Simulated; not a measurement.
**AlB (triplet): from Hartree-Fock to the top rungs at distance B1–Al2 = 2.517 Å, cc-pVDZ**

How much of the correlation energy of AlB (triplet) does each wave-function method recover here?

Method: cc-pVDZ, core rule «outside noble gas», up to 6 orbitals frozen; program: unnamed code, Gaussian basis.

To be run: UHF; CCSD(T) on ROHF; CCSD(T) on UHF; BCCD(T) on ROHF; CISD; CCSDT(Q) on ROHF; CCSDT(Q) on UHF; CASSCF and MRCISD+Q, 4 electrons in 4 orbitals; CASSCF and NEVPT2, 4 electrons in 4 orbitals; CASSCF and MRCISD+Q, 6 electrons in 8 orbitals; CASSCF and NEVPT2, 6 electrons in 8 orbitals; Full CI.

13 further runs of the same task are left out: 1 for a known fault of the program, 1 for a mislabelled method, 9 that didn't finish, 2 set aside as unsound or not needed.

### 1 The geometry

The geometry derives from a PBE0/def2-TZVP stationary point (not a proven minimum). One bond is set to the value named and the two fragments are kept rigid.

2 atoms, charge 0, spin multiplicity 3.

Atoms are counted from 1 here; the program's logs count them from 0.

No contacts short enough for the rule that draws bonds.

In the tables R marks a restricted open-shell determinant and U an unrestricted one; 'pair' is the active space of 4 electrons in 4 orbitals; 'valence' is the active space of 6 electrons in 8 orbitals; energies count from the table's Hartree-Fock row.

### 2 UHF

Input file in.yaml:

```yaml
crystal:
  periodic: [false, false, false]
  atoms:
    - {symbol: B, position_ang: [0.000000, 0.000000, 0.000000]}
    - {symbol: Al, position_ang: [0.000000, 0.000000, 2.517000]}
basis:
  gaussian: {orbitals: cc-pVDZ}
magnetization: {spin_polarized: true, initial_magnetization: 2}
hamiltonian: {xc: hf}
output: {orbitals: {seedname: orbitals}}
```

Command:

```
dft run in.yaml --threads 1 --pin off --events-out ev --progress --plain --max-ram 2393MiB
```

The program printed:

```text
Functional definition: HF
  name "HF"
  cite "Fock, Z. Phys. 61, 126 (1930) doi:10.1007/BF01340294"
  parent pbe
  exchange = exact_x
  correlation = 0
315 factors; integrals over basis functions are off by at most 9.6e-4 eV
mean field evaluation 1: about -7249.5718 eV, gradient 4.4e0 eV
mean field evaluation 2: about -7249.6056 eV, gradient 4.5e0 eV
mean field evaluation 4: about -7250.1170 eV, gradient 9.4e-1 eV
mean field evaluation 8: about -7250.2202 eV, gradient 2.7e-1 eV
mean field evaluation 16: about -7250.2300 eV, gradient 2.5e-5 eV
mean field evaluation 32: about -7250.2038 eV, gradient 2.4e-1 eV
mean field evaluation 64: about -7250.0212 eV, gradient 1.2e0 eV
mean field evaluation 96: about -7248.3999 eV, gradient 4.6e0 eV
mean field evaluation 128: about -7250.2176 eV, gradient 3.1e-1 eV
mean field evaluation 160: about -7249.5903 eV, gradient 9.9e-2 eV
mean field evaluation 192: about -7249.9218 eV, gradient 2.1e0 eV
mean field evaluation 224: about -7237.7711 eV, gradient 1.1e1 eV
mean field -7250.23002024 eV, -266.4410388615 hartree, gradient 3.6e-6 eV, S^2 2.024688; 5 other end points of the search recorded, 0 dependent functions left out
reference -7250.23002024 eV, -266.4410388615 hartree; 10, 8 occupied and 22, 24 virtual orbitals, 315 factors
Total energy: -7250.23002024 eV, -266.4410388615 hartree
```

Wall time 0.84 s (1 thread of Arm Neoverse N1, shared host).

From the report: ⟨S²⟩ of the determinant 2.025 (pure triplet: 2.00).

### 3 CCSD(T) on ROHF

Input file in.yaml:

```yaml
crystal:
  periodic: [false, false, false]
  atoms:
    - {symbol: B, position_ang: [0.000000, 0.000000, 0.000000]}
    - {symbol: Al, position_ang: [0.000000, 0.000000, 2.517000]}
basis:
  gaussian: {orbitals: cc-pVDZ}
magnetization: {spin_polarized: false, initial_magnetization: 2}
correlation: {method: ccsd_t, electrons: outside_noble_gas}
```

The command is unchanged.

The program printed (excerpt; [...] marks lines left out):

```text
Functional definition: HF
  name "HF"
  cite "Fock, Z. Phys. 61, 126 (1930) doi:10.1007/BF01340294"
  parent pbe
[...]
315 factors; integrals over basis functions are off by at most 9.6e-4 eV
[...]
mean field -7250.11709287 eV, -266.4368888571 hartree, gradient 1.7e-6 eV, S^2 2.000000; 16 other end points of the search recorded, 0 dependent functions left out
[...]
determinant -7250.11709287 eV, -266.4368888571 hartree, with singles and doubles -7253.41697502 eV, -266.5581572892 hartree
determinant -7249.34389063 eV, -266.4084741991 hartree, with singles and doubles -7252.99718724 eV, -266.5427303730 hartree
determinant -7248.36414231 eV, -266.3724691123 hartree, with singles and doubles -7251.68118186 eV, -266.4943680674 hartree
determinant -7247.56590332 eV, -266.3431343705 hartree, with singles and doubles -7251.29563097 eV, -266.4801993333 hartree
determinant -7247.05839707 eV, -266.3244838599 hartree, with singles and doubles -7251.04545943 eV, -266.4710056989 hartree
determinant -7250.11709287 eV, -266.4368888571 hartree, with singles and doubles -7253.41675342 eV, -266.5581491459 hartree
determinant -7249.34389063 eV, -266.4084741991 hartree, with singles and doubles -7252.99697193 eV, -266.5427224604 hartree
[...]
6 core orbitals not correlated: weight in the atoms' cores, before any rotation towards them, 1.000 or more for the frozen orbitals, at most 0.000 for the correlated occupied ones
reference -7250.11709287 eV, -266.4368888571 hartree; 4, 2 occupied and 22, 24 virtual orbitals, 315 factors
second order -2.27316630 eV of doubles, -0.05800502 eV of singles
cycle   1  -3.29966344 eV  change   -2.9e-6 eV  update   2.8e-6
perturbative correction -0.13622066 eV, -0.0050060169 hartree
Total energy: -7253.55297697 eV, -266.5631552689 hartree
```

Run time: 3.5 s. Hardware: 1 thread of Arm Neoverse N1, shared host.

From the report: correlation -3.4359 eV; T1 0.062; largest double amplitude 0.10.

### 4 CCSD(T) on UHF

Changes to in.yaml since step 3:

```diff
@@ -7,3 +7,3 @@
   gaussian: {orbitals: cc-pVDZ}
-magnetization: {spin_polarized: false, initial_magnetization: 2}
+magnetization: {spin_polarized: true, initial_magnetization: 2}
 correlation: {method: ccsd_t, electrons: outside_noble_gas}
```

Launched as before.

The program printed (excerpt; [...] marks lines left out):

```text
Functional definition: HF
  name "HF"
  cite "Fock, Z. Phys. 61, 126 (1930) doi:10.1007/BF01340294"
  parent pbe
[...]
315 factors; integrals over basis functions are off by at most 9.6e-4 eV
[...]
mean field -7250.23002024 eV, -266.4410388615 hartree, gradient 1.3e-6 eV, S^2 2.024689; 23 other end points of the search recorded, 0 dependent functions left out
determinant -7250.23002024 eV, -266.4410388615 hartree, with singles and doubles -7253.42467837 eV, -266.5584403821 hartree
determinant -7249.59132370 eV, -266.4175671967 hartree, with singles and doubles -7252.95642867 eV, -266.5412325232 hartree
determinant -7248.57692977 eV, -266.3802889070 hartree, with singles and doubles -7251.65929950 eV, -266.4935639055 hartree
determinant -7248.56544112 eV, -266.3798667072 hartree, with singles and doubles -7251.68576746 eV, -266.4945365851 hartree
[...]
determinant -7247.28889703 eV, -266.3329545770 hartree, with singles and doubles -7250.89266491 eV, -266.4653906038 hartree
determinant -7246.98754701 eV, -266.3218801679 hartree, with singles and doubles -7250.48384151 eV, -266.4503666210 hartree
determinant -7250.23002024 eV, -266.4410388615 hartree, with singles and doubles -7253.42403313 eV, -266.5584166700 hartree
determinant -7249.59132370 eV, -266.4175671967 hartree, with singles and doubles -7252.96850379 eV, -266.5416762756 hartree
6 core orbitals not correlated: weight in the atoms' cores, before any rotation towards them, 1.000 or more for the frozen orbitals, at most 0.000 for the correlated occupied ones
reference -7250.23002024 eV, -266.4410388615 hartree; 4, 2 occupied and 22, 24 virtual orbitals, 315 factors
second order -2.21481693 eV of doubles, -0.00000000 eV of singles
cycle   1  -3.19401623 eV  change   -3.3e-6 eV  update   2.6e-6
perturbative correction -0.12920702 eV, -0.0047482703 hartree
Total energy: -7253.55324349 eV, -266.5631650631 hartree
```

Run time: 4.4 s. Hardware: 1 thread of Arm Neoverse N1, shared host.

From the report: ⟨S²⟩ of the determinant 2.025 (pure triplet: 2.00); correlation -3.3232 eV; T1 0.054; largest double amplitude 0.09.

### 5 BCCD(T) on ROHF

Input file in.yaml:

```yaml
crystal:
  periodic: [false, false, false]
  atoms:
    - {symbol: B, position_ang: [0.000000, 0.000000, 0.000000]}
    - {symbol: Al, position_ang: [0.000000, 0.000000, 2.517000]}
basis:
  gaussian: {orbitals: cc-pVDZ}
magnetization: {spin_polarized: false, initial_magnetization: 2}
correlation: {method: bccd_t, electrons: outside_noble_gas}
```

The command is unchanged.

The program printed (excerpt; [...] marks lines left out):

```text
Functional definition: HF
  name "HF"
  cite "Fock, Z. Phys. 61, 126 (1930) doi:10.1007/BF01340294"
  parent pbe
[...]
315 factors; integrals over basis functions are off by at most 9.6e-4 eV
[...]
mean field -7250.11709287 eV, -266.4368888571 hartree, gradient 1.7e-6 eV, S^2 2.000000; 16 other end points of the search recorded, 0 dependent functions left out
[...]
determinant -7250.11709287 eV, -266.4368888571 hartree, with singles and doubles -7253.41697502 eV, -266.5581572892 hartree
determinant -7249.34389063 eV, -266.4084741991 hartree, with singles and doubles -7252.99718724 eV, -266.5427303730 hartree
determinant -7248.36414231 eV, -266.3724691123 hartree, with singles and doubles -7251.68118186 eV, -266.4943680674 hartree
determinant -7247.56590332 eV, -266.3431343705 hartree, with singles and doubles -7251.29563097 eV, -266.4801993333 hartree
determinant -7247.05839707 eV, -266.3244838599 hartree, with singles and doubles -7251.04545943 eV, -266.4710056989 hartree
determinant -7250.11709287 eV, -266.4368888571 hartree, with singles and doubles -7253.41675342 eV, -266.5581491459 hartree
determinant -7249.34389063 eV, -266.4084741991 hartree, with singles and doubles -7252.99697193 eV, -266.5427224604 hartree
[...]
6 core orbitals not correlated: weight in the atoms' cores, before any rotation towards them, 1.000 or more for the frozen orbitals, at most 0.000 for the correlated occupied ones
reference -7250.11709287 eV, -266.4368888571 hartree; 4, 2 occupied and 22, 24 virtual orbitals, 315 factors
second order -2.27316630 eV of doubles, -0.05800502 eV of singles
cycle   1  -3.31618479 eV  change   -1.7e-2 eV  update   2.0e-2
[...]
cycle  13  -3.30168530 eV  change   -8.9e-7 eV  update   3.6e-6
perturbative correction -0.13981401 eV, -0.0051380702 hartree
Total energy: -7253.55859218 eV, -266.5633616241 hartree
```

It took 3.9 s on 1 thread of Arm Neoverse N1, shared host.

From the report: correlation -3.4415 eV; largest double amplitude 0.09.

### 6 CISD

Changes to in.yaml since step 5:

```diff
@@ -8,2 +8,2 @@
 magnetization: {spin_polarized: false, initial_magnetization: 2}
-correlation: {method: bccd_t, electrons: outside_noble_gas}
+correlation: {active_space: {ras: {orbitals: [2, 2, 22], electrons: 6, max_holes: 2, max_particles: 2}, fixed_orbitals: true}}
```

Launched as before.

The program printed (excerpt; [...] marks lines left out):

```text
Functional definition: HF
  name "HF"
  cite "Fock, Z. Phys. 61, 126 (1930) doi:10.1007/BF01340294"
  parent pbe
[...]
315 factors; integrals over basis functions are off by at most 9.6e-4 eV
[...]
mean field -7250.11709287 eV, -266.4368888571 hartree, gradient 1.7e-6 eV, S^2 2.000000; 14 other end points of the search recorded, 0 dependent functions left out
reference -7250.11709287 eV, -266.4368888571 hartree; 10, 8 occupied and 22, 24 virtual orbitals, 315 factors
state -7253.24392723 eV, -266.5517979004 hartree
Total energy: -7253.24392723 eV, -266.5517979004 hartree
```

Wall time 1.8 s (1 thread of Arm Neoverse N1, shared host).

From the report: 5,296 determinants.

### 7 CCSDT(Q) on ROHF

Changes to in.yaml since step 6:

```diff
@@ -8,2 +8,2 @@
 magnetization: {spin_polarized: false, initial_magnetization: 2}
-correlation: {active_space: {ras: {orbitals: [2, 2, 22], electrons: 6, max_holes: 2, max_particles: 2}, fixed_orbitals: true}}
+correlation: {method: ccsdt_q, electrons: outside_noble_gas}
```

Launched as before.

The program printed (excerpt; [...] marks lines left out):

```text
Functional definition: HF
  name "HF"
  cite "Fock, Z. Phys. 61, 126 (1930) doi:10.1007/BF01340294"
  parent pbe
[...]
574 factors; integrals over basis functions are off by at most 2.0e-7 eV
[...]
mean field -7250.11710081 eV, -266.4368891487 hartree, gradient 1.7e-6 eV, S^2 2.000000; 16 other end points of the search recorded, 0 dependent functions left out
[...]
determinant -7250.11710081 eV, -266.4368891487 hartree, with singles and doubles -7253.41699362 eV, -266.5581579730 hartree
determinant -7249.34390468 eV, -266.4084747154 hartree, with singles and doubles -7252.99720532 eV, -266.5427310376 hartree
determinant -7248.36415744 eV, -266.3724696682 hartree, with singles and doubles -7251.68120482 eV, -266.4943689111 hartree
determinant -7247.56590814 eV, -266.3431345477 hartree, with singles and doubles -7251.29564524 eV, -266.4801998579 hartree
determinant -7247.05840108 eV, -266.3244840070 hartree, with singles and doubles -7251.04547460 eV, -266.4710062563 hartree
determinant -7250.11710081 eV, -266.4368891487 hartree, with singles and doubles -7253.41677143 eV, -266.5581498075 hartree
determinant -7249.34390468 eV, -266.4084747154 hartree, with singles and doubles -7252.99698986 eV, -266.5427231193 hartree
[...]
6 core orbitals not correlated: weight in the atoms' cores, before any rotation towards them, 1.000 or more for the frozen orbitals, at most 0.000 for the correlated occupied ones
reference -7250.11710081 eV, -266.4368891487 hartree; 4, 2 occupied and 22, 24 virtual orbitals, 574 factors
second order -2.27318700 eV of doubles, -0.05800530 eV of singles
cycle   1  -2.90449055 eV  change   -5.7e-1 eV  update   9.6e-2
[...]
cycle  20  -3.49346644 eV  change    1.4e-8 eV  update   4.0e-7
perturbative correction -0.00880990 eV, -0.0003237577 hartree
Total energy: -7253.61937714 eV, -266.5655954301 hartree
```

It took 9.5 s on 1 thread of Arm Neoverse N1, shared host.

From the report: correlation -3.5023 eV; T1 0.074; largest double amplitude 0.13.

### 8 CCSDT(Q) on UHF

Changes to in.yaml since step 7:

```diff
@@ -7,3 +7,3 @@
   gaussian: {orbitals: cc-pVDZ}
-magnetization: {spin_polarized: false, initial_magnetization: 2}
+magnetization: {spin_polarized: true, initial_magnetization: 2}
 correlation: {method: ccsdt_q, electrons: outside_noble_gas}
```

Launched as before.

The program printed (excerpt; [...] marks lines left out):

```text
Functional definition: HF
  name "HF"
  cite "Fock, Z. Phys. 61, 126 (1930) doi:10.1007/BF01340294"
  parent pbe
[...]
574 factors; integrals over basis functions are off by at most 2.0e-7 eV
[...]
mean field -7250.23002878 eV, -266.4410391752 hartree, gradient 1.3e-6 eV, S^2 2.024689; 24 other end points of the search recorded, 0 dependent functions left out
determinant -7250.23002878 eV, -266.4410391752 hartree, with singles and doubles -7253.42469709 eV, -266.5584410702 hartree
determinant -7249.59133765 eV, -266.4175677091 hartree, with singles and doubles -7252.95644539 eV, -266.5412331378 hartree
determinant -7248.61640648 eV, -266.3817396495 hartree, with singles and doubles -7251.64478856 eV, -266.4930306381 hartree
determinant -7248.57694593 eV, -266.3802895010 hartree, with singles and doubles -7251.65932331 eV, -266.4935647804 hartree
[...]
determinant -7246.98756811 eV, -266.3218809435 hartree, with singles and doubles -7250.48385282 eV, -266.4503670365 hartree
determinant -7250.23002878 eV, -266.4410391752 hartree, with singles and doubles -7253.42405117 eV, -266.5584173332 hartree
determinant -7249.59133765 eV, -266.4175677091 hartree, with singles and doubles -7252.96852206 eV, -266.5416769469 hartree
6 core orbitals not correlated: weight in the atoms' cores, before any rotation towards them, 1.000 or more for the frozen orbitals, at most 0.000 for the correlated occupied ones
reference -7250.23002878 eV, -266.4410391752 hartree; 4, 2 occupied and 22, 24 virtual orbitals, 574 factors
second order -2.21483599 eV of doubles, -0.00000000 eV of singles
cycle   1  -2.79364939 eV  change   -5.8e-1 eV  update   9.4e-2
[...]
cycle  20  -3.38116085 eV  change    1.5e-7 eV  update   5.5e-7
perturbative correction -0.00888804 eV, -0.0003266296 hartree
Total energy: -7253.62007767 eV, -266.5656211741 hartree
```

Run time: 11 s. Hardware: 1 thread of Arm Neoverse N1, shared host.

From the report: ⟨S²⟩ of the determinant 2.025 (pure triplet: 2.00); correlation -3.3900 eV; T1 0.067; largest double amplitude 0.13.

### 9 CASSCF and MRCISD+Q, 4 electrons in 4 orbitals

Input file in.yaml:

```yaml
crystal:
  periodic: [false, false, false]
  atoms:
    - {symbol: B, position_ang: [0.000000, 0.000000, 0.000000]}
    - {symbol: Al, position_ang: [0.000000, 0.000000, 2.517000]}
basis:
  gaussian: {orbitals: cc-pVDZ}
magnetization: {spin_polarized: false, initial_magnetization: 2}
correlation: {method: fic_mrcisd_q, electrons: outside_noble_gas, active_space: {window: {electrons: 4, orbitals: 4}}}
```

The command is unchanged.

The program printed:

```text
Functional definition: HF
  name "HF"
  cite "Fock, Z. Phys. 61, 126 (1930) doi:10.1007/BF01340294"
  parent pbe
  exchange = exact_x
  correlation = 0
315 factors; integrals over basis functions are off by at most 9.6e-4 eV
mean field evaluation 1: about -7248.8976 eV, gradient 3.1e0 eV
mean field evaluation 2: about -7248.9310 eV, gradient 3.2e0 eV
mean field evaluation 4: about -7249.2378 eV, gradient 1.5e0 eV
mean field evaluation 8: about -7249.3434 eV, gradient 1.8e-1 eV
mean field evaluation 16: about -7249.4090 eV, gradient 4.7e-1 eV
mean field evaluation 32: about -7250.1171 eV, gradient 2.2e-6 eV
mean field evaluation 64: about -7248.3641 eV, gradient 3.7e-4 eV
mean field evaluation 96: about -7249.3439 eV, gradient 2.5e-6 eV
mean field evaluation 128: about -7250.1171 eV, gradient 2.6e-6 eV
mean field evaluation 160: about -7247.8711 eV, gradient 6.5e0 eV
mean field evaluation 192: about -7249.3439 eV, gradient 1.7e-2 eV
mean field evaluation 224: about -7248.8976 eV, gradient 3.1e0 eV
mean field -7250.11709287 eV, -266.4368888571 hartree, gradient 1.7e-6 eV, S^2 2.000000; 14 other end points of the search recorded, 0 dependent functions left out
reference -7250.11709287 eV, -266.4368888571 hartree; 10, 8 occupied and 22, 24 virtual orbitals, 315 factors
state -7250.55616583 eV, -266.4530244906 hartree
contracted CI cycle   1: correlation 0.00000000 eV, 0.0000000000 hartree, residual 9.11e0 eV
contracted CI cycle   2: correlation -2.47834637 eV, -0.0910775494 hartree, residual 1.89e0 eV
contracted CI cycle   3: correlation -2.63117114 eV, -0.0966937558 hartree, residual 7.68e-1 eV
contracted CI cycle   4: correlation -2.65464241 eV, -0.0975563092 hartree, residual 2.87e-1 eV
contracted CI cycle   5: correlation -2.65825663 eV, -0.0976891292 hartree, residual 1.23e-1 eV
contracted CI cycle   6: correlation -2.65894263 eV, -0.0977143395 hartree, residual 5.80e-2 eV
contracted CI cycle   7: correlation -2.65907677 eV, -0.0977192690 hartree, residual 2.59e-2 eV
contracted CI cycle   8: correlation -2.65910116 eV, -0.0977201651 hartree, residual 1.15e-2 eV
contracted CI cycle   9: correlation -2.65910595 eV, -0.0977203411 hartree, residual 4.94e-3 eV
contracted CI cycle  10: correlation -2.65910689 eV, -0.0977203757 hartree, residual 1.80e-3 eV
contracted CI cycle  11: correlation -2.65910703 eV, -0.0977203808 hartree, residual 7.01e-4 eV
contracted CI cycle  12: correlation -2.65910704 eV, -0.0977203814 hartree, residual 2.39e-4 eV
state -7250.55616583 eV, -266.4530244906 hartree; corrected -7253.52528353 eV, -266.5621375537 hartree
state -7250.55437863 eV, -266.4529588122 hartree
contracted CI cycle   1: correlation 0.00000000 eV, 0.0000000000 hartree, residual 9.15e0 eV
contracted CI cycle   2: correlation -2.50989157 eV, -0.0922368139 hartree, residual 1.95e0 eV
contracted CI cycle   3: correlation -2.65390895 eV, -0.0975293551 hartree, residual 7.49e-1 eV
contracted CI cycle   4: correlation -2.67464230 eV, -0.0982912917 hartree, residual 2.79e-1 eV
contracted CI cycle   5: correlation -2.67749471 eV, -0.0983961158 hartree, residual 1.06e-1 eV
contracted CI cycle   6: correlation -2.67793832 eV, -0.0984124182 hartree, residual 4.56e-2 eV
contracted CI cycle   7: correlation -2.67801511 eV, -0.0984152400 hartree, residual 1.98e-2 eV
contracted CI cycle   8: correlation -2.67802833 eV, -0.0984157258 hartree, residual 7.83e-3 eV
contracted CI cycle   9: correlation -2.67803045 eV, -0.0984158040 hartree, residual 3.23e-3 eV
contracted CI cycle  10: correlation -2.67803084 eV, -0.0984158182 hartree, residual 1.34e-3 eV
contracted CI cycle  11: correlation -2.67803091 eV, -0.0984158207 hartree, residual 6.00e-4 eV
state -7250.55437863 eV, -266.4529588122 hartree; corrected -7253.52573803 eV, -266.5621542562 hartree
state -7250.55437863 eV, -266.4529588122 hartree; corrected -7253.52573803 eV, -266.5621542562 hartree
state -7250.48928733 eV, -266.4505667514 hartree
contracted CI cycle   1: correlation 0.00000000 eV, 0.0000000000 hartree, residual 9.23e0 eV
contracted CI cycle   2: correlation -2.61611857 eV, -0.0961405844 hartree, residual 2.01e0 eV
contracted CI cycle   3: correlation -2.77125952 eV, -0.1018419091 hartree, residual 7.60e-1 eV
contracted CI cycle   4: correlation -2.79204868 eV, -0.1026058965 hartree, residual 3.34e-1 eV
contracted CI cycle   5: correlation -2.79657594 eV, -0.1027722702 hartree, residual 1.35e-1 eV
contracted CI cycle   6: correlation -2.79744448 eV, -0.1028041883 hartree, residual 6.28e-2 eV
contracted CI cycle   7: correlation -2.79763028 eV, -0.1028110165 hartree, residual 2.67e-2 eV
contracted CI cycle   8: correlation -2.79765726 eV, -0.1028120082 hartree, residual 1.18e-2 eV
contracted CI cycle   9: correlation -2.79766176 eV, -0.1028121732 hartree, residual 4.60e-3 eV
contracted CI cycle  10: correlation -2.79766256 eV, -0.1028122026 hartree, residual 1.62e-3 eV
contracted CI cycle  11: correlation -2.79766265 eV, -0.1028122062 hartree, residual 6.49e-4 eV
state -7250.48928733 eV, -266.4505667514 hartree; corrected -7253.63536538 eV, -266.5661829873 hartree
state -7250.48928733 eV, -266.4505667514 hartree; corrected -7253.63536538 eV, -266.5661829873 hartree
the orbitals are reached from a further start. From the first start the search ends at -7250.55614184 eV, -266.4530236093 hartree
WARN: the results are in doubt because another end's mean lies 0.067 eV lower, and its corrected mean 0.110 eV higher
Total energy: -7253.63536538 eV, -266.5661829873 hartree
In doubt: another end's mean lies 0.067 eV lower, and its corrected mean 0.110 eV higher
```

Wall time 3.4 s (1 thread of Arm Neoverse N1, shared host).

From the report: 16 determinants; active occupations 1.95, 1.00, 0.99, 0.05. The program marks this result as in doubt; its last lines say why.

(Continued in part 2 of 2.)
